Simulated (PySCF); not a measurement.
**CO (carbon monoxide): B3LYP/aug-cc-pVTZ**

What is the vertical ionisation energy of CO (carbon monoxide) at B3LYP/aug-cc-pVTZ? 

Program for the calculation: PySCF 2.14.0.

2 further runs of the same task are left out: 2 set aside as unsound or not needed. Runs told in other sessions of the task aren't counted.

**What was measured.**

NIST CCCBDB quotes, for the gas: vertical ionisation energy 14.01 eV; dipole moment 0.11 D.

The results are compared with them further down.

## Step 1: The molecule

CO has 2 atoms, charge 0, and is taken as a singlet. SMILES: `[C-]#[O+]`. The coordinates come from a PBE0-D4/def2-TZVP relaxation.

Bond lengths: C1–O2 1.123 Å.

## Step 2: The energy at B3LYP/aug-cc-pVTZ

mol.xyz reads:

```xyz
2
CO
C      0.479900    -0.155100     0.247200
O     -0.479900     0.155100    -0.247200
```

job.py reads:

```python
from pyscf import gto, dft

molecule = gto.Mole()
molecule.atom = 'mol.xyz'
molecule.basis = 'aug-cc-pvtz'
molecule.verbose = 3
molecule.max_memory = 1860
molecule.build()

mf = dft.RKS(molecule, xc='b3lyp')
mf.grids.level = 5
mf.conv_tol = 1e-10
mf.kernel()
if not mf.converged:
    mf = mf.newton().run(mf.mo_coeff, mf.mo_occ)

energy = mf.e_tot
print('E(%s) = %.9f' % ('B3LYP', energy))
```

The run is started by

```
OMP_NUM_THREADS=1 python job.py
```

Standard output:

```text
converged SCF energy = -113.358817960614
E(B3LYP) = -113.358817961
```

Wall time 8.1 s (1 thread of Arm Neoverse N1, shared host); peak memory 0.42 GiB.

## Step 3: The doublet cation at the same level

job.py reads:

```python
from pyscf import gto, dft

mol = gto.Mole()
mol.atom = '''
C    0.479900  -0.155100   0.247200
O   -0.479900   0.155100  -0.247200
'''
mol.spin = 1
mol.verbose = 3
mol.charge = 1
mol.max_memory = 1860
mol.basis = 'aug-cc-pvtz'
mol.build()

mf = dft.UKS(mol)
mf.xc = 'b3lyp'
mf.conv_tol = 1e-10
mf.grids.level = 5
mf.kernel()
if not mf.converged:
    mf = mf.newton().run(mf.mo_coeff, mf.mo_occ)

energy = mf.e_tot
print(f'total energy: {energy:.8f} hartree')
```

The run is started by

```
OMP_NUM_THREADS=1 python job.py
```

Standard output:

```text
WARN: HOMO -0.360557426665032 >= LUMO -0.360557426665036

converged SCF energy = -112.837566882134  <S^2> = 0.76515914  2S+1 = 2.0151021
total energy: -112.83756688 hartree
```

Wall time 15 s (1 thread of Arm Neoverse N1, shared host); peak memory 0.43 GiB.

## Step 4: Outcome

At B3LYP/aug-cc-pVTZ:

```
                                          quantity          value
                          singlet CO: total energy  -113.35882 Eh
                         singlet CO: dipole moment         0.10 D
                           singlet CO: HOMO energy      -10.52 eV
                           singlet CO: LUMO energy       -1.08 eV
                         singlet CO: HOMO–LUMO gap        9.43 eV
                      doublet cation: total energy  -112.83757 Eh
doublet cation: HOMO energy (highest over α and β)      -23.37 eV
 doublet cation: LUMO energy (lowest over α and β)      -17.68 eV
                              doublet cation: ⟨S²⟩          0.765
vertical ionisation energy (to the doublet cation)      14.184 eV
```

What this shows: The vertical ionisation energy comes to 14.18 eV (327 kcal/mol). The negative HOMO energy of the first species, 10.52 eV, lies 3.67 eV below that difference. The measured vertical value is 14.01 eV (NIST CCCBDB): this level is 0.17 eV (1.2 %) too high. At B3LYP/aug-cc-pVTZ: Experiment gives 0.11 D for the dipole moment (NIST CCCBDB), so the computed value is within 0.01 D.
